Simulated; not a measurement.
# Si₂H₄ (triplet): one geometry, many settings at distance Si1–H5 along a hydrogen transfer = 1.485 Å

What do other methods and options give for Si₂H₄ (triplet) at this geometry, and how long do they take?

Program: an electronic-structure code, Gaussian basis. Level of theory: the settings change from run to run. These are calculated values, not measurements.

7 further runs of the same task are left out: 2 for a mislabelled method, 3 that didn't finish, 2 set aside as unsound or not needed.

## 1. The geometry

The geometry derives from fragments relaxed apart (PBE0/def2-TZVP) and kept rigid, so it is no stationary point. A hydrogen atom is moved between rigid fragments.

6 atoms, charge 0, spin multiplicity 3.

Atoms are counted from 1 here; the program's logs count them from 0.

Bond lengths: Si1–H2 1.485 Å, Si1–H3 1.485 Å, Si1–H4 1.485 Å, Si1–H5 1.485 Å. Angles: H2–Si1–H3 109.5°, H2–Si1–H4 109.5°, H2–Si1–H5 109.5°, H3–Si1–H4 109.5°, H3–Si1–H5 109.5°, H4–Si1–H5 109.5°.

## 2. HF/STO-3G

in.yaml

```yaml
crystal:
  periodic: [false, false, false]
  atoms:
    - {symbol: Si, position_ang: [-1.576355, 0.000000, 0.000000]}
    - {symbol: H, position_ang: [-2.071227, 1.399708, 0.000000]}
    - {symbol: H, position_ang: [-2.071226, -0.699854, 1.212183]}
    - {symbol: H, position_ang: [-2.071227, -0.699854, -1.212182]}
    - {symbol: H, position_ang: [-0.091740, 0.000000, 0.000000]}
    - {symbol: Si, position_ang: [1.802645, 0.000000, 0.000000]}
basis:
  gaussian: {orbitals: STO-3G}
magnetization: {spin_polarized: false, initial_magnetization: 2}
hamiltonian: {xc: hf}
accuracy: high
output: {orbitals: {seedname: orbitals}}
```

On the command line:

```
> dft run in.yaml --threads 1 --pin off --events-out ev --progress --plain --max-ram 2393MiB
```

Standard output:

```text
Functional definition: HF
  name "HF"
  cite "Fock, Z. Phys. 61, 126 (1930) doi:10.1007/BF01340294"
  parent pbe
  exchange = exact_x
  correlation = 0
369 factors; integrals over basis functions are off by at most 1.0e-8 eV
mean field evaluation 1: about -15601.5903 eV, gradient 9.8e0 eV
mean field evaluation 2: about -15601.5962 eV, gradient 9.8e0 eV
mean field evaluation 4: about -15602.1170 eV, gradient 4.5e-1 eV
mean field evaluation 8: about -15602.1178 eV, gradient 4.7e-5 eV
mean field evaluation 16: about -15601.8606 eV, gradient 6.6e-1 eV
mean field evaluation 32: about -15601.4956 eV, gradient 1.8e0 eV
mean field -15602.11784262 eV, -573.3672552211 hartree, gradient 1.0e-8 eV, S^2 2.000000; 3 other end points of the search recorded, 0 dependent functions left out
reference -15602.11784262 eV, -573.3672552211 hartree; 17, 15 occupied and 5, 7 virtual orbitals, 369 factors
Total energy: -15602.11784262 eV, -573.3672552211 hartree
```

Wall time 0.15 s (1 thread of Arm Neoverse V2, shared host).

## 3. MRCISD+Q(relaxed)(4,4)/STO-3G

in.yaml, as its differences from that of step 2:

```diff
@@ -12,4 +12,2 @@
 magnetization: {spin_polarized: false, initial_magnetization: 2}
-hamiltonian: {xc: hf}
-accuracy: high
-output: {orbitals: {seedname: orbitals}}
+correlation: {method: fic_mrcisd_q_relaxed, electrons: outside_noble_gas, active_space: {window: {electrons: 4, orbitals: 4}}}
```

Launched as before.

Standard output:

```text
Functional definition: HF
  name "HF"
  cite "Fock, Z. Phys. 61, 126 (1930) doi:10.1007/BF01340294"
  parent pbe
  exchange = exact_x
  correlation = 0
235 factors; integrals over basis functions are off by at most 3.3e-5 eV
mean field evaluation 1: about -15601.5805 eV, gradient 9.8e0 eV
mean field evaluation 2: about -15601.5963 eV, gradient 9.8e0 eV
mean field evaluation 4: about -15602.1166 eV, gradient 4.5e-1 eV
mean field evaluation 8: about -15602.1176 eV, gradient 3.3e-5 eV
mean field evaluation 16: about -15601.5341 eV, gradient 8.9e-6 eV
mean field evaluation 32: about -15601.5341 eV, gradient 8.9e-6 eV
mean field -15602.11762484 eV, -573.3672472179 hartree, gradient 2.3e-6 eV, S^2 2.000000; 7 other end points of the search recorded, 0 dependent functions left out
reference -15602.11762484 eV, -573.3672472179 hartree; 17, 15 occupied and 5, 7 virtual orbitals, 235 factors
state -15602.56175895 eV, -573.3835688454 hartree
contracted CI cycle   1: correlation 0.00000000 eV, 0.0000000000 hartree, residual 8.07e0 eV
contracted CI cycle   2: correlation -1.74773030 eV, -0.0642279038 hartree, residual 1.41e0 eV
contracted CI cycle   3: correlation -1.79829578 eV, -0.0660861509 hartree, residual 2.93e-1 eV
contracted CI cycle   4: correlation -1.80084030 eV, -0.0661796604 hartree, residual 8.19e-2 eV
contracted CI cycle   5: correlation -1.80104128 eV, -0.0661870464 hartree, residual 2.61e-2 eV
contracted CI cycle   6: correlation -1.80106136 eV, -0.0661877841 hartree, residual 7.73e-3 eV
contracted CI cycle   7: correlation -1.80106304 eV, -0.0661878457 hartree, residual 1.95e-3 eV
contracted CI cycle   8: correlation -1.80106314 eV, -0.0661878495 hartree, residual 5.70e-4 eV
state -15602.56175895 eV, -573.3835688454 hartree; corrected -15604.46023754 eV, -573.4533366466 hartree
state -15602.51609310 eV, -573.3818906562 hartree
contracted CI cycle   1: correlation -0.00000000 eV, -0.0000000000 hartree, residual 8.06e0 eV
contracted CI cycle   2: correlation -1.77210049 eV, -0.0651234918 hartree, residual 1.54e0 eV
contracted CI cycle   3: correlation -1.83623296 eV, -0.0674803167 hartree, residual 4.10e-1 eV
contracted CI cycle   4: correlation -1.84182743 eV, -0.0676859096 hartree, residual 1.42e-1 eV
contracted CI cycle   5: correlation -1.84252576 eV, -0.0677115729 hartree, residual 4.23e-2 eV
contracted CI cycle   6: correlation -1.84257962 eV, -0.0677135521 hartree, residual 1.48e-2 eV
contracted CI cycle   7: correlation -1.84258626 eV, -0.0677137960 hartree, residual 5.39e-3 eV
contracted CI cycle   8: correlation -1.84258706 eV, -0.0677138255 hartree, residual 1.53e-3 eV
state -15602.51609310 eV, -573.3818906562 hartree; corrected -15604.46210221 eV, -573.4534051718 hartree
state -15602.51609310 eV, -573.3818906562 hartree; corrected -15604.46210221 eV, -573.4534051718 hartree
state -15602.42921963 eV, -573.3786981149 hartree
contracted CI cycle   1: correlation 0.00000000 eV, 0.0000000000 hartree, residual 8.59e0 eV
contracted CI cycle   2: correlation -1.87780721 eV, -0.0690081420 hartree, residual 1.41e0 eV
contracted CI cycle   3: correlation -1.92641598 eV, -0.0707944817 hartree, residual 2.89e-1 eV
contracted CI cycle   4: correlation -1.92881727 eV, -0.0708827272 hartree, residual 8.17e-2 eV
contracted CI cycle   5: correlation -1.92900489 eV, -0.0708896222 hartree, residual 2.23e-2 eV
contracted CI cycle   6: correlation -1.92901676 eV, -0.0708900584 hartree, residual 6.30e-3 eV
contracted CI cycle   7: correlation -1.92901788 eV, -0.0708900996 hartree, residual 1.71e-3 eV
state -15602.42921963 eV, -573.3786981149 hartree; corrected -15604.46015890 eV, -573.4533337566 hartree
state -15602.51609310 eV, -573.3818906562 hartree; corrected -15604.46210221 eV, -573.4534051718 hartree
WARN: the results are in doubt because another end's mean lies 0.046 eV lower, and its corrected mean 0.002 eV higher
Total energy: -15604.46210221 eV, -573.4534051718 hartree
In doubt: another end's mean lies 0.046 eV lower, and its corrected mean 0.002 eV higher
```

It took 0.81 s on 1 thread of Arm Neoverse V2, shared host.

From the report: 18 determinants; active occupations 1.98, 1.00, 1.00, 0.02. The program marks this result as in doubt; its last lines say why.

## 4. FCI/STO-3G

in.yaml, as its differences from that of step 3:

```diff
@@ -10,4 +10,4 @@
 basis:
-  gaussian: {orbitals: STO-3G}
+  gaussian: {orbitals: STO-3G, point_charges: [{charge: 1.00, position_ang: [5.211, 0.110, -0.025]}]}
 magnetization: {spin_polarized: false, initial_magnetization: 2}
-correlation: {method: fic_mrcisd_q_relaxed, electrons: outside_noble_gas, active_space: {window: {electrons: 4, orbitals: 4}}}
+correlation: {method: fci, electrons: outside_noble_gas}
```

Same command.

Standard output:

```text
Functional definition: HF
  name "HF"
  cite "Fock, Z. Phys. 61, 126 (1930) doi:10.1007/BF01340294"
  parent pbe
  exchange = exact_x
  correlation = 0
359 factors; integrals over basis functions are off by at most 3.7e-8 eV
mean field evaluation 1: about -15601.6010 eV, gradient 1.1e1 eV
mean field evaluation 2: about -15601.6015 eV, gradient 1.1e1 eV
mean field evaluation 4: about -15602.2636 eV, gradient 5.3e-1 eV
mean field evaluation 8: about -15602.2650 eV, gradient 7.7e-5 eV
mean field evaluation 16: about -15602.2642 eV, gradient 2.1e-1 eV
mean field evaluation 32: about -15602.2405 eV, gradient 1.5e0 eV
mean field -15602.26501834 eV, -573.3726638289 hartree, gradient 1.8e-6 eV, S^2 2.000000; 7 other end points of the search recorded, 0 dependent functions left out
mean field evaluation 64: about -15601.7159 eV, gradient 2.6e-1 eV
10 core orbitals not correlated: weight in the atoms' cores, before any rotation towards them, 1.000 or more for the frozen orbitals, at most 0.000 for the correlated occupied ones
reference -15602.26501834 eV, -573.3726638289 hartree; 7, 5 occupied and 5, 7 virtual orbitals, 359 factors
state -15604.56818837 eV, -573.4573037664 hartree
Total energy: -15604.56818837 eV, -573.4573037664 hartree
```

Run time: 4.3 s. Hardware: 1 thread of Arm Neoverse V2, shared host.

From the report: 853,776 determinants.

## 5. CCSD(T) on UHF/6-31G

in.yaml, as its differences from that of step 4:

```diff
@@ -10,4 +10,4 @@
 basis:
-  gaussian: {orbitals: STO-3G, point_charges: [{charge: 1.00, position_ang: [5.211, 0.110, -0.025]}]}
-magnetization: {spin_polarized: false, initial_magnetization: 2}
-correlation: {method: fci, electrons: outside_noble_gas}
+  gaussian: {orbitals: 6-31G}
+magnetization: {spin_polarized: true, initial_magnetization: 2}
+correlation: {method: ccsd_t, electrons: outside_noble_gas}
```

Same command.

Standard output:

```text
Functional definition: HF
  name "HF"
  cite "Fock, Z. Phys. 61, 126 (1930) doi:10.1007/BF01340294"
  parent pbe
  exchange = exact_x
  correlation = 0
408 factors; integrals over basis functions are off by at most 1.8e-4 eV
mean field evaluation 1: about -15781.7531 eV, gradient 7.5e0 eV
mean field evaluation 2: about -15781.7567 eV, gradient 7.5e0 eV
mean field evaluation 4: about -15782.5479 eV, gradient 4.6e-1 eV
mean field evaluation 8: about -15782.5528 eV, gradient 1.2e-6 eV
mean field evaluation 16: about -15782.5461 eV, gradient 6.4e-2 eV
mean field evaluation 32: about -15781.4724 eV, gradient 1.3e-3 eV
mean field -15782.55280898 eV, -579.9981179315 hartree, gradient 1.9e-6 eV, S^2 2.006438; 3 other end points of the search recorded, 0 dependent functions left out
determinant -15782.55280898 eV, -579.9981179315 hartree, with singles and doubles -15785.59409078 eV, -580.1098829762 hartree
determinant -15781.47235748 eV, -579.9584120712 hartree, with singles and doubles -15784.60078304 eV, -580.0733795901 hartree
10 core orbitals not correlated: weight in the atoms' cores, before any rotation towards them, 1.000 or more for the frozen orbitals, at most 0.000 for the correlated occupied ones
reference -15782.55280898 eV, -579.9981179315 hartree; 7, 5 occupied and 17, 19 virtual orbitals, 408 factors
second order -2.18860482 eV of doubles, -0.00000000 eV of singles
cycle   1  -3.04124896 eV  change    3.3e-5 eV  update   6.5e-4
cycle   2  -3.04122869 eV  change    2.0e-5 eV  update   5.1e-4
cycle   3  -3.04123525 eV  change   -6.6e-6 eV  update   2.4e-4
cycle   4  -3.04127537 eV  change   -4.0e-5 eV  update   9.0e-5
cycle   5  -3.04132564 eV  change   -5.0e-5 eV  update   2.1e-5
cycle   6  -3.04133789 eV  change   -1.2e-5 eV  update   7.0e-6
perturbative correction -0.03898415 eV, -0.0014326410 hartree
Total energy: -15785.63313102 eV, -580.1113176786 hartree
```

Run time: 0.75 s. Hardware: 1 thread of Arm Neoverse V2, shared host.

From the report: ⟨S²⟩ of the determinant 2.006 (pure triplet: 2.00); correlation -3.0803 eV; T1 0.010; largest double amplitude 0.07.

## 6. BCCD on ROHF/cc-pVDZ

in.yaml, as its differences from that of step 5:

```diff
@@ -10,4 +10,4 @@
 basis:
-  gaussian: {orbitals: 6-31G}
-magnetization: {spin_polarized: true, initial_magnetization: 2}
-correlation: {method: ccsd_t, electrons: outside_noble_gas}
+  gaussian: {orbitals: cc-pVDZ, point_charges: [{charge: -1.00, position_ang: [4.716, -0.511, -0.059]}]}
+magnetization: {spin_polarized: false, initial_magnetization: 2}
+correlation: {method: bccd, electrons: valence}
```

Launched as before.

Standard output:

```text
Functional definition: HF
  name "HF"
  cite "Fock, Z. Phys. 61, 126 (1930) doi:10.1007/BF01340294"
  parent pbe
  exchange = exact_x
  correlation = 0
540 factors; integrals over basis functions are off by at most 1.7e-3 eV
mean field evaluation 1: about -15784.0103 eV, gradient 1.1e1 eV
mean field evaluation 2: about -15784.0136 eV, gradient 1.1e1 eV
mean field evaluation 4: about -15785.4048 eV, gradient 1.1e0 eV
mean field evaluation 8: about -15785.4161 eV, gradient 1.9e-3 eV
mean field evaluation 16: about -15783.4879 eV, gradient 5.0e0 eV
mean field evaluation 32: about -15783.6740 eV, gradient 1.9e0 eV
mean field evaluation 64: about -15783.4986 eV, gradient 6.1e0 eV
mean field -15785.41611818 eV, -580.1033426037 hartree, gradient 4.8e-6 eV, S^2 2.000000; 2 other end points of the search recorded, 0 dependent functions left out
determinant -15785.41611818 eV, -580.1033426037 hartree, with singles and doubles -15791.40958152 eV, -580.3235983192 hartree
determinant -15783.77214495 eV, -580.0429277020 hartree, with singles and doubles -15790.00462792 eV, -580.2719672265 hartree
determinant -15783.75927125 eV, -580.0424546020 hartree, with singles and doubles -15789.99287633 eV, -580.2715353637 hartree
10 core orbitals not correlated: weight in the atoms' cores, before any rotation towards them, 1.000 or more for the frozen orbitals, at most 0.000 for the correlated occupied ones
reference -15785.41611818 eV, -580.1033426037 hartree; 7, 5 occupied and 39, 41 virtual orbitals, 540 factors
second order -4.63756995 eV of doubles, -0.05956477 eV of singles
cycle   1  -5.99242768 eV  change    1.0e-3 eV  update   2.9e-3
cycle   2  -5.99068131 eV  change    1.7e-3 eV  update   7.7e-4
cycle   3  -5.99004230 eV  change    6.4e-4 eV  update   4.0e-4
cycle   4  -5.99006377 eV  change   -2.1e-5 eV  update   2.1e-4
cycle   5  -5.99010746 eV  change   -4.4e-5 eV  update   1.4e-4
cycle   6  -5.99009375 eV  change    1.4e-5 eV  update   8.6e-5
cycle   7  -5.99010389 eV  change   -1.0e-5 eV  update   5.0e-5
cycle   8  -5.99010559 eV  change   -1.7e-6 eV  update   2.6e-5
cycle   9  -5.99009974 eV  change    5.9e-6 eV  update   1.2e-5
Total energy: -15791.40621792 eV, -580.3234747088 hartree
```

Wall time 2.9 s (1 thread of Arm Neoverse V2, shared host).

From the report: correlation -5.9901 eV; largest double amplitude 0.04.

## 7. CCSD(T) on ROHF/cc-pVDZ

in.yaml, as its differences from that of step 6:

```diff
@@ -10,4 +10,6 @@
 basis:
-  gaussian: {orbitals: cc-pVDZ, point_charges: [{charge: -1.00, position_ang: [4.716, -0.511, -0.059]}]}
+  gaussian: {orbitals: cc-pVDZ}
 magnetization: {spin_polarized: false, initial_magnetization: 2}
-correlation: {method: bccd, electrons: valence}
+correlation: {method: ccsd_t, electrons: outside_noble_gas, diis_vectors: 1}
+scf: {lower_state_search: full}
+output: {forces: true}
```

Launched as before.

Standard output:

```text
Functional definition: HF
  name "HF"
  cite "Fock, Z. Phys. 61, 126 (1930) doi:10.1007/BF01340294"
  parent pbe
  exchange = exact_x
  correlation = 0
540 factors; integrals over basis functions are off by at most 1.7e-3 eV
mean field evaluation 1: about -15783.8626 eV, gradient 1.1e1 eV
mean field evaluation 2: about -15783.8646 eV, gradient 1.1e1 eV
mean field evaluation 4: about -15784.8750 eV, gradient 5.2e-1 eV
mean field evaluation 8: about -15784.8770 eV, gradient 8.7e-5 eV
mean field evaluation 16: about -15784.2285 eV, gradient 3.1e0 eV
mean field evaluation 32: about -15742.7490 eV, gradient 4.3e1 eV
mean field evaluation 64: about -15783.7660 eV, gradient 1.7e-1 eV
mean field evaluation 96: about -15783.7537 eV, gradient 9.8e-1 eV
mean field evaluation 128: about -15783.7648 eV, gradient 2.9e-6 eV
mean field evaluation 160: about -15783.7648 eV, gradient 1.4e-2 eV
mean field -15784.87697781 eV, -580.0835295605 hartree, gradient 2.6e-6 eV, S^2 2.000000; 8 other end points of the search recorded, 0 dependent functions left out
mean field evaluation 192: about -15784.9957 eV, gradient 2.8e-1 eV
determinant -15784.87697781 eV, -580.0835295605 hartree, with singles and doubles -15790.89651776 eV, -580.3047435736 hartree
determinant -15783.76480177 eV, -580.0426578451 hartree, with singles and doubles -15789.91562885 eV, -580.2686965709 hartree
10 core orbitals not correlated: weight in the atoms' cores, before any rotation towards them, 1.000 or more for the frozen orbitals, at most 0.000 for the correlated occupied ones
reference -15784.87697781 eV, -580.0835295605 hartree; 7, 5 occupied and 39, 41 virtual orbitals, 540 factors
second order -4.64713807 eV of doubles, -0.06632397 eV of singles
cycle   1  -6.01938133 eV  change    1.6e-4 eV  update   2.8e-4
cycle   2  -6.01932345 eV  change    5.8e-5 eV  update   1.9e-4
cycle   3  -6.01930867 eV  change    1.5e-5 eV  update   1.2e-4
cycle   4  -6.01931854 eV  change   -9.9e-6 eV  update   6.9e-5
cycle   5  -6.01932761 eV  change   -9.1e-6 eV  update   4.5e-5
cycle   6  -6.01933134 eV  change   -3.7e-6 eV  update   3.3e-5
cycle   7  -6.01933492 eV  change   -3.6e-6 eV  update   2.4e-5
cycle   8  -6.01933523 eV  change   -3.0e-7 eV  update   1.5e-5
cycle   9  -6.01933568 eV  change   -4.5e-7 eV  update   9.1e-6
cycle  10  -6.01933560 eV  change    7.7e-8 eV  update   6.2e-6
cycle  11  -6.01933582 eV  change   -2.2e-7 eV  update   4.5e-6
cycle  12  -6.01933600 eV  change   -1.8e-7 eV  update   3.2e-6
cycle  13  -6.01933612 eV  change   -1.2e-7 eV  update   2.0e-6
cycle  14  -6.01933613 eV  change   -1.1e-8 eV  update   1.2e-6
cycle  15  -6.01933617 eV  change   -3.6e-8 eV  update   8.5e-7
cycle  16  -6.01933618 eV  change   -1.3e-8 eV  update   6.3e-7
cycle  17  -6.01933620 eV  change   -2.0e-8 eV  update   4.3e-7
perturbative correction -0.12672487 eV, -0.0046570530 hartree
the calculation of the forces begins
Total energy: -15791.02303888 eV, -580.3093931389 hartree
Atom 0 at    -1.576355     0.000000     0.000000 Å, force    -0.834319     0.000004     0.000000 eV/Å
Atom 1 at    -2.071227     1.399708     0.000000 Å, force     0.119289     0.101222    -0.000000 eV/Å
Atom 2 at    -2.071226    -0.699854     1.212183 Å, force     0.119286    -0.050613     0.087666 eV/Å
Atom 3 at    -2.071227    -0.699854    -1.212182 Å, force     0.119286    -0.050613    -0.087666 eV/Å
Atom 4 at    -0.091740     0.000000     0.000000 Å, force     0.179316     0.000000    -0.000000 eV/Å
Atom 5 at     1.802645     0.000000     0.000000 Å, force     0.297141     0.000000    -0.000000 eV/Å
Dipole moment:    -0.406494     0.000000     0.000000 e Å
```

Wall time 7 s (1 thread of Arm Neoverse V2, shared host).

From the report: correlation -6.1461 eV; T1 0.017; largest double amplitude 0.07.

## 8. CCSD on UHF/6-31G*

in.yaml, as its differences from that of step 7:

```diff
@@ -10,6 +10,4 @@
 basis:
-  gaussian: {orbitals: cc-pVDZ}
-magnetization: {spin_polarized: false, initial_magnetization: 2}
-correlation: {method: ccsd_t, electrons: outside_noble_gas, diis_vectors: 1}
-scf: {lower_state_search: full}
-output: {forces: true}
+  gaussian: {orbitals: "6-31G*"}
+magnetization: {spin_polarized: true, initial_magnetization: 2}
+correlation: {method: ccsd, electrons: all}
```

Launched as before.

Standard output:

```text
Functional definition: HF
  name "HF"
  cite "Fock, Z. Phys. 61, 126 (1930) doi:10.1007/BF01340294"
  parent pbe
  exchange = exact_x
  correlation = 0
458 factors; integrals over basis functions are off by at most 7.6e-4 eV
mean field evaluation 1: about -15782.9693 eV, gradient 8.6e0 eV
mean field evaluation 2: about -15782.9930 eV, gradient 8.6e0 eV
mean field evaluation 4: about -15784.0295 eV, gradient 6.5e-1 eV
mean field evaluation 8: about -15784.0380 eV, gradient 1.5e-1 eV
mean field evaluation 16: about -15783.8835 eV, gradient 2.6e0 eV
mean field evaluation 32: about -15782.9043 eV, gradient 1.0e-1 eV
mean field evaluation 64: about -15782.9046 eV, gradient 3.3e-3 eV
mean field -15784.03971004 eV, -580.0527605376 hartree, gradient 3.7e-6 eV, S^2 2.018619; 3 other end points of the search recorded, 0 dependent functions left out
determinant -15784.03971004 eV, -580.0527605376 hartree, with singles and doubles -15789.14040534 eV, -580.2402076324 hartree
determinant -15782.90464487 eV, -580.0110476621 hartree, with singles and doubles -15788.14379295 eV, -580.2035828026 hartree
reference -15784.03971004 eV, -580.0527605376 hartree; 17, 15 occupied and 29, 31 virtual orbitals, 458 factors
second order -4.02198834 eV of doubles, -0.00000000 eV of singles
cycle   1  -5.10059244 eV  change    1.0e-4 eV  update   9.2e-4
cycle   2  -5.10062469 eV  change   -3.2e-5 eV  update   6.8e-4
cycle   3  -5.10063952 eV  change   -1.5e-5 eV  update   3.8e-4
cycle   4  -5.10068405 eV  change   -4.5e-5 eV  update   1.2e-4
cycle   5  -5.10077661 eV  change   -9.3e-5 eV  update   2.7e-5
cycle   6  -5.10082329 eV  change   -4.7e-5 eV  update   9.1e-6
cycle   7  -5.10082802 eV  change   -4.7e-6 eV  update   2.4e-6
Total energy: -15789.14053806 eV, -580.2402125098 hartree
```

Wall time 3.8 s (1 thread of Arm Neoverse V2, shared host).

From the report: ⟨S²⟩ of the determinant 2.019 (pure triplet: 2.00); correlation -5.1008 eV; T1 0.010; largest double amplitude 0.07.

## 9. All runs side by side

Where basis and cores are those of an earlier UCCSDT(Q)/cc-pVDZ run (-15791.0590 eV), and the state is the same kind, the miss against it is given. † marks a result that the program doubts.

| level | correlated | functions | energy (eV) | from UCCSDT(Q) (meV) | time |
| --- | --- | --- | --- | --- | --- |
| HF/STO-3G |  | 22 | -15602.1178 |  | 0.15 s |
| MRCISD+Q(relaxed)(4,4)/STO-3G † | outside noble gas | 22 | -15604.4621 |  | 0.81 s |
| FCI/STO-3G (beside a point charge) | outside noble gas | 22 | -15604.5682 |  | 4.3 s |
| CCSD(T) on UHF/6-31G | outside noble gas | 34 | -15785.6331 |  | 0.75 s |
| BCCD on ROHF/cc-pVDZ (beside a point charge) | valence | 56 | -15791.4062 |  | 2.9 s |
| CCSD(T) on ROHF/cc-pVDZ | outside noble gas | 56 | -15791.0230 | 35.9 | 7 s |
| CCSD on UHF/6-31G* | all | 46 | -15789.1405 |  | 3.8 s |

## 10. What came out

| quantity | value |
| --- | --- |
| runs | 7 |
| quickest | HF/STO-3G, 0.15 s |
| slowest | CCSD(T) on ROHF/cc-pVDZ, 7 s |

**Reading.** Total energies in different bases, with other cores or another treatment of relativity can't be set against each other. CCSD(T) on ROHF/cc-pVDZ took 47 times as long as HF/STO-3G; the jobs differ in more than the method.
